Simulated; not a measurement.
# MgHO (doublet): correlated methods under varied settings at scale of all distances = 1.000, part 2 of 2

Gaussian basis; the settings change from run to run. Earlier steps stand in the parts before.

### Step 7. CCSDT(Q)/B on ROHF/6-31G

Contents of in.yaml:

```yaml
crystal:
  periodic: [false, false, false]
  atoms:
    - {symbol: O, position_ang: [0.000000, 0.000000, 0.273500]}
    - {symbol: Mg, position_ang: [0.000000, 0.000000, -1.494800]}
    - {symbol: H, position_ang: [0.000000, 0.000000, 1.221300]}
basis:
  gaussian: {orbitals: 6-31G, point_charges: [{charge: -1.00, position_ang: [3.033, 0.287, -0.339]}]}
magnetization: {spin_polarized: false, initial_magnetization: 1}
correlation: {method: ccsdt_q_b, electrons: outside_noble_gas}
scf: {omitted_lower_state_checks: [cluster_reference]}
```

Run with:

```sh
> dft run in.yaml --threads 1 --pin off --events-out ev --progress --plain --max-ram 2393MiB
```

The program printed:

```text
Functional definition: HF
  name "HF"
  cite "Fock, Z. Phys. 61, 126 (1930) doi:10.1007/BF01340294"
  parent pbe
  exchange = exact_x
  correlation = 0
these checks for a lower state are left out or cut short: cluster_reference
438 factors; integrals over basis functions are off by at most 1.2e-7 eV
mean field evaluation 1: about -7480.9926 eV, gradient 3.9e1 eV
mean field evaluation 2: about -7481.0080 eV, gradient 3.9e1 eV
mean field evaluation 4: about -7484.4948 eV, gradient 1.5e0 eV
mean field evaluation 8: about -7484.5159 eV, gradient 4.7e-4 eV
mean field evaluation 16: about -7483.0878 eV, gradient 4.1e0 eV
mean field evaluation 32: about -7481.7875 eV, gradient 1.7e0 eV
mean field -7484.51585376 eV, -275.0508844388 hartree, gradient 2.2e-6 eV, S^2 0.750000; 5 other end points of the search recorded, 0 dependent functions left out
6 core orbitals not correlated: weight in the atoms' cores, before any rotation towards them, 1.000 or more for the frozen orbitals, at most 0.000 for the correlated occupied ones
reference -7484.51585376 eV, -275.0508844388 hartree; 5, 4 occupied and 13, 14 virtual orbitals, 438 factors
second order -3.65024051 eV of doubles, -0.00234421 eV of singles
cycle   1  -3.57687152 eV  change    7.6e-2 eV  update   8.2e-2
cycle   2  -3.71467903 eV  change   -1.4e-1 eV  update   4.5e-2
cycle   3  -3.80946713 eV  change   -9.5e-2 eV  update   2.4e-2
cycle   4  -3.82687557 eV  change   -1.7e-2 eV  update   1.1e-2
cycle   5  -3.81983749 eV  change    7.0e-3 eV  update   4.6e-3
cycle   6  -3.81770339 eV  change    2.1e-3 eV  update   2.6e-3
cycle   7  -3.81859083 eV  change   -8.9e-4 eV  update   1.2e-3
cycle   8  -3.81892717 eV  change   -3.4e-4 eV  update   7.1e-4
cycle   9  -3.81891876 eV  change    8.4e-6 eV  update   4.2e-4
cycle  10  -3.81908722 eV  change   -1.7e-4 eV  update   1.9e-4
cycle  11  -3.81904019 eV  change    4.7e-5 eV  update   1.0e-4
cycle  12  -3.81899611 eV  change    4.4e-5 eV  update   5.2e-5
cycle  13  -3.81901622 eV  change   -2.0e-5 eV  update   2.6e-5
cycle  14  -3.81901692 eV  change   -7.0e-7 eV  update   1.7e-5
cycle  15  -3.81901408 eV  change    2.8e-6 eV  update   1.0e-5
cycle  16  -3.81901858 eV  change   -4.5e-6 eV  update   6.3e-6
cycle  17  -3.81901904 eV  change   -4.6e-7 eV  update   4.5e-6
cycle  18  -3.81901872 eV  change    3.3e-7 eV  update   2.4e-6
cycle  19  -3.81901885 eV  change   -1.3e-7 eV  update   1.1e-6
cycle  20  -3.81901892 eV  change   -7.1e-8 eV  update   6.5e-7
perturbative correction -0.01339965 eV, -0.0004924279 hartree
Total energy: -7488.34827233 eV, -275.1917232232 hartree
Checks for a lower state left out: cluster_reference
```

It took 1.6 s on 1 thread of Arm Neoverse V1, shared host.

From the report: correlation -3.8324 eV; T1 0.024; largest double amplitude 0.05.

### Step 8. HF/STO-3G

Contents of in.yaml:

```yaml
crystal:
  periodic: [false, false, false]
  atoms:
    - {symbol: O, position_ang: [0.000000, 0.000000, 0.273500]}
    - {symbol: Mg, position_ang: [0.000000, 0.000000, -1.494800]}
    - {symbol: H, position_ang: [0.000000, 0.000000, 1.221300]}
basis:
  gaussian: {orbitals: STO-3G}
magnetization: {spin_polarized: false, initial_magnetization: 1}
hamiltonian: {xc: hf}
output: {forces: true, orbitals: {seedname: orbitals}}
```

Same command.

The program printed:

```text
Functional definition: HF
  name "HF"
  cite "Fock, Z. Phys. 61, 126 (1930) doi:10.1007/BF01340294"
  parent pbe
  exchange = exact_x
  correlation = 0
168 factors; integrals over basis functions are off by at most 1.9e-4 eV
mean field evaluation 1: about -7383.1230 eV, gradient 2.5e1 eV
mean field evaluation 2: about -7383.2797 eV, gradient 2.6e1 eV
mean field evaluation 4: about -7386.2194 eV, gradient 9.5e-1 eV
mean field evaluation 8: about -7386.2257 eV, gradient 1.0e-1 eV
mean field -7386.22574301 eV, -271.4387894921 hartree, gradient 1.7e-5 eV, S^2 0.750000; 0 other end points of the search recorded, 0 dependent functions left out
the calculation of the forces begins
reference -7386.22574301 eV, -271.4387894921 hartree; 11, 10 occupied and 4, 5 virtual orbitals, 168 factors
Total energy: -7386.22574301 eV, -271.4387894921 hartree
Atom 0 at     0.000000     0.000000     0.273500 Å, force    -0.000000     0.000000    -4.674626 eV/Å
Atom 1 at     0.000000     0.000000    -1.494800 Å, force     0.000000    -0.000000     2.901118 eV/Å
Atom 2 at     0.000000     0.000000     1.221300 Å, force    -0.000000     0.000000     1.773508 eV/Å
Dipole moment:    -0.000000     0.000000    -0.675235 e Å
```

It took 0.12 s on 1 thread of Arm Neoverse V1, shared host.

### Step 9. MP2 on ROHF/6-31G

in.yaml: that of step 8 with these lines changed.

```diff
@@ -7,5 +7,5 @@
 basis:
-  gaussian: {orbitals: STO-3G}
+  gaussian: {orbitals: 6-31G}
 magnetization: {spin_polarized: false, initial_magnetization: 1}
-hamiltonian: {xc: hf}
-output: {forces: true, orbitals: {seedname: orbitals}}
+correlation: {method: mp2, electrons: all}
+scf: {lower_state_search: light}
```

Same command.

The program printed:

```text
Functional definition: HF
  name "HF"
  cite "Fock, Z. Phys. 61, 126 (1930) doi:10.1007/BF01340294"
  parent pbe
  exchange = exact_x
  correlation = 0
244 factors; integrals over basis functions are off by at most 3.3e-4 eV
mean field evaluation 1: about -7480.6961 eV, gradient 4.0e1 eV
mean field evaluation 2: about -7480.7112 eV, gradient 4.0e1 eV
mean field evaluation 4: about -7484.2567 eV, gradient 1.3e0 eV
mean field evaluation 8: about -7484.2787 eV, gradient 6.5e-4 eV
mean field evaluation 16: about -7480.7948 eV, gradient 2.3e0 eV
mean field -7484.27872388 eV, -275.0421700763 hartree, gradient 4.4e-6 eV, S^2 0.750000; 3 other end points of the search recorded, 0 dependent functions left out
mean field evaluation 32: about -7484.2832 eV, gradient 2.1e-1 eV
reference -7484.27872388 eV, -275.0421700763 hartree; 11, 10 occupied and 13, 14 virtual orbitals, 244 factors
second order -3.74635662 eV of doubles, -0.00325905 eV of singles
Total energy: -7488.02833954 eV, -275.1799659103 hartree
```

Wall time 0.24 s (1 thread of Arm Neoverse V1, shared host).

### Step 10. CCSDT(Q)/B on ROHF/6-31G

in.yaml: that of step 9 with these lines changed.

```diff
@@ -9,3 +9,4 @@
 magnetization: {spin_polarized: false, initial_magnetization: 1}
-correlation: {method: mp2, electrons: all}
-scf: {lower_state_search: light}
+correlation: {method: ccsdt_q_b, electrons: outside_noble_gas, diis_vectors: 1}
+scf: {omitted_lower_state_checks: [cluster_reference]}
+output: {forces: true}
```

Launched as before.

The program printed:

```text
Functional definition: HF
  name "HF"
  cite "Fock, Z. Phys. 61, 126 (1930) doi:10.1007/BF01340294"
  parent pbe
  exchange = exact_x
  correlation = 0
these checks for a lower state are left out or cut short: cluster_reference
438 factors; integrals over basis functions are off by at most 1.2e-7 eV
mean field evaluation 1: about -7480.6961 eV, gradient 4.0e1 eV
mean field evaluation 2: about -7480.7113 eV, gradient 4.0e1 eV
mean field evaluation 4: about -7484.2568 eV, gradient 1.3e0 eV
mean field evaluation 8: about -7484.2788 eV, gradient 6.5e-4 eV
mean field evaluation 16: about -7480.7949 eV, gradient 2.3e0 eV
mean field -7484.27877580 eV, -275.0421719843 hartree, gradient 4.3e-6 eV, S^2 0.750000; 3 other end points of the search recorded, 0 dependent functions left out
6 core orbitals not correlated: weight in the atoms' cores, before any rotation towards them, 1.000 or more for the frozen orbitals, at most 0.000 for the correlated occupied ones
reference -7484.27877580 eV, -275.0421719843 hartree; 5, 4 occupied and 13, 14 virtual orbitals, 438 factors
second order -3.64011029 eV of doubles, -0.00277686 eV of singles
cycle   1  -3.57277497 eV  change    7.0e-2 eV  update   7.9e-2
cycle   2  -3.70758808 eV  change   -1.3e-1 eV  update   4.2e-2
cycle   3  -3.74912891 eV  change   -4.2e-2 eV  update   2.3e-2
cycle   4  -3.78684334 eV  change   -3.8e-2 eV  update   1.2e-2
cycle   5  -3.79151972 eV  change   -4.7e-3 eV  update   9.4e-3
cycle   6  -3.79887281 eV  change   -7.4e-3 eV  update   7.2e-3
cycle   7  -3.80168435 eV  change   -2.8e-3 eV  update   3.8e-3
cycle   8  -3.80697306 eV  change   -5.3e-3 eV  update   2.3e-3
cycle   9  -3.80650261 eV  change    4.7e-4 eV  update   1.8e-3
cycle  10  -3.80779040 eV  change   -1.3e-3 eV  update   1.4e-3
cycle  11  -3.80812576 eV  change   -3.4e-4 eV  update   7.5e-4
cycle  12  -3.80900175 eV  change   -8.8e-4 eV  update   5.1e-4
cycle  13  -3.80882030 eV  change    1.8e-4 eV  update   4.0e-4
cycle  14  -3.80907851 eV  change   -2.6e-4 eV  update   3.2e-4
cycle  15  -3.80913082 eV  change   -5.2e-5 eV  update   1.7e-4
cycle  16  -3.80931344 eV  change   -1.8e-4 eV  update   1.2e-4
cycle  17  -3.80925256 eV  change    6.1e-5 eV  update   9.9e-5
cycle  18  -3.80931116 eV  change   -5.9e-5 eV  update   7.9e-5
cycle  19  -3.80932053 eV  change   -9.4e-6 eV  update   4.3e-5
cycle  20  -3.80936225 eV  change   -4.2e-5 eV  update   3.2e-5
cycle  21  -3.80934443 eV  change    1.8e-5 eV  update   2.6e-5
cycle  22  -3.80935827 eV  change   -1.4e-5 eV  update   2.0e-5
cycle  23  -3.80936030 eV  change   -2.0e-6 eV  update   1.1e-5
cycle  24  -3.80937082 eV  change   -1.1e-5 eV  update   8.4e-6
cycle  25  -3.80936583 eV  change    5.0e-6 eV  update   7.1e-6
cycle  26  -3.80936910 eV  change   -3.3e-6 eV  update   5.0e-6
cycle  27  -3.80936959 eV  change   -4.9e-7 eV  update   3.0e-6
cycle  28  -3.80937228 eV  change   -2.7e-6 eV  update   2.3e-6
cycle  29  -3.80937103 eV  change    1.3e-6 eV  update   2.0e-6
cycle  30  -3.80937183 eV  change   -8.0e-7 eV  update   1.3e-6
cycle  31  -3.80937191 eV  change   -8.7e-8 eV  update   8.4e-7
perturbative correction -0.01346155 eV, -0.0004947028 hartree
the calculation of the forces begins
Total energy: -7488.10160926 eV, -275.1826585229 hartree
Atom 0 at     0.000000     0.000000     0.273500 Å, force     0.000000     0.000000    -0.553735 eV/Å
Atom 1 at     0.000000     0.000000    -1.494800 Å, force    -0.000000    -0.000000    -0.150802 eV/Å
Atom 2 at     0.000000     0.000000     1.221300 Å, force    -0.000000    -0.000000     0.704537 eV/Å
Dipole moment:    -0.000000    -0.000000    -0.078022 e Å
Checks for a lower state left out: cluster_reference
```

Wall time 13 s (1 thread of Arm Neoverse V1, shared host).

From the report: correlation -3.8228 eV; T1 0.023; largest double amplitude 0.05.

### Step 11. All runs side by side

Where basis and cores are those of an earlier FCI/6-31G run (-7488.1011 eV), and the state is the same kind, the miss against it is given. † marks a result that the program doubts.

| level | correlated | functions | energy (eV) | from FCI (meV) | time |
| --- | --- | --- | --- | --- | --- |
| MRCISD+Q(1,2)/6-31G † | outside noble gas | 24 | -7488.0338 | 67.3 | 0.45 s |
| CISD/6-31G | outside noble gas | 24 | -7487.8576 | 243.5 | 0.63 s |
| MP2 on UHF/6-31++G** (beside a point charge) | valence | 48 | -7491.0453 |  | 0.42 s |
| CCSD on ROHF/def2-SVPD | outside noble gas | 52 | -7488.0912 |  | 0.72 s |
| BCCD(T) on ROHF/6-31G | all | 24 | -7488.1883 |  | 0.84 s |
| CCSDT(Q)/B on ROHF/6-31G (beside a point charge) | outside noble gas | 24 | -7488.3483 |  | 1.6 s |
| HF/STO-3G |  | 15 | -7386.2257 |  | 0.12 s |
| MP2 on ROHF/6-31G | all | 24 | -7488.0283 |  | 0.24 s |
| CCSDT(Q)/B on ROHF/6-31G | outside noble gas | 24 | -7488.1016 | -0.5 | 13 s |

### Step 12. What came out

This closing draws on all 2 parts.

| quantity | value |
| --- | --- |
| runs | 9 |
| quickest | HF/STO-3G, 0.12 s |
| slowest | CCSDT(Q)/B on ROHF/6-31G, 13 s |

In words: Total energies in different bases, with other cores or another treatment of relativity can't be set against each other. CCSDT(Q)/B on ROHF/6-31G took 109 times as long as HF/STO-3G; the jobs differ in more than the method. Among the correlated runs with a miss given, it spans -0 to +243 meV.
